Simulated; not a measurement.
**CHN (singlet): inputs that go wrong at distance C2–H3 = 2.847 Å**

1 input is run for CHN (singlet) as typed; the log has to tell whether the result can be used and what must change.

Computed with an electronic-structure code, Gaussian basis. Level: the settings change from run to run.

## (1) The system

The geometry derives from a PBE0/def2-TZVP stationary point (not a proven minimum). One bond is set to the value named and the two fragments are kept rigid.

3 atoms, charge 0, spin multiplicity 1.

Atoms are counted from 1 here; the program's logs count them from 0.

Bond lengths: N1–C2 1.146 Å.

## (2) Try 1

File in.yaml:

```yaml
crystal:
  periodic: [false, false, false]
  atoms:
    - {symbol: N, position_ang: [0.000000, 0.000000, -1.712737]}
    - {symbol: C, position_ang: [0.000000, 0.000000, -0.567131]}
    - {symbol: H, position_ang: [0.000000, 0.000000, 2.279869]}
basis:
  gaussian: {orbitals: def2-TZVPP}
magnetization: {spin_polarized: false}
correlation: {method: ccsdtq, electrons: all}
scf: {lower_state_search: full}
output: {forces: true}
```

On the command line:

```bash
$ dft run in.yaml --threads 1 --pin off --events-out ev --progress --plain --max-ram 2393MiB
```

The program printed:

```text
Functional definition: HF
  name "HF"
  cite "Fock, Z. Phys. 61, 126 (1930) doi:10.1007/BF01340294"
  parent pbe
  exchange = exact_x
  correlation = 0
876 factors; integrals over basis functions are off by at most 2.5e-7 eV
mean field evaluation 1: about -2515.3376 eV, gradient 3.6e1 eV
mean field evaluation 2: about -2515.3438 eV, gradient 3.6e1 eV
mean field evaluation 4: about -2519.2419 eV, gradient 1.1e1 eV
mean field evaluation 8: about -2519.9901 eV, gradient 2.4e-1 eV
mean field evaluation 16: about -2519.2353 eV, gradient 1.1e1 eV
mean field evaluation 32: about -2517.2064 eV, gradient 1.4e-6 eV
mean field evaluation 64: about -2517.2024 eV, gradient 5.4e-1 eV
mean field -2519.98970386 eV, -92.6079135065 hartree, gradient 3.4e-6 eV, S^2 0.000000; 3 other end points of the search recorded, 0 dependent functions left out; unrestricted orbitals would lower it
determinant -2519.98970386 eV, -92.6079135065 hartree, with singles and doubles -2532.25289013 eV, -93.0585772897 hartree
determinant -2517.20639656 eV, -92.5056288498 hartree, with singles and doubles -2529.24389580 eV, -92.9479987874 hartree
mean field evaluation 96: about -2519.9528 eV, gradient 1.4e0 eV
mean field evaluation 128: about -2519.2353 eV, gradient 7.5e0 eV
mean field evaluation 160: about -2523.1866 eV, gradient 2.3e0 eV
mean field evaluation 192: about -2454.4606 eV, gradient 1.2e2 eV
mean field evaluation 224: about -2523.5890 eV, gradient 3.0e-4 eV
mean field evaluation 256: about -2523.5890 eV, gradient 2.3e-4 eV
unrestricted determinant -2523.58903144 eV, -92.7401863552 hartree, S^2 1.2869
reference -2519.98970386 eV, -92.6079135065 hartree; 7, 7 occupied and 69, 69 virtual orbitals, 876 factors
Error: the run needs more than the 2.33 GiB of memory given, because the steps of its equations don't fit beside its arrays
refused for memory
```

It took 15 s on 1 thread of Arm Neoverse V1, shared host; peak memory 0.81 GiB.

Diagnosis: The run was refused for memory. The method is too large for the memory allowed. To mend it, freeze cores, shrink the basis or take a lower level.

## (3) How the runs ended

| try | level | ended | cause | time |
| --- | --- | --- | --- | --- |
| 1 | CCSDTQ on RHF/def2-TZVPP | out of memory | the method is too large for the memory allowed | 15 s |

1 out of memory.
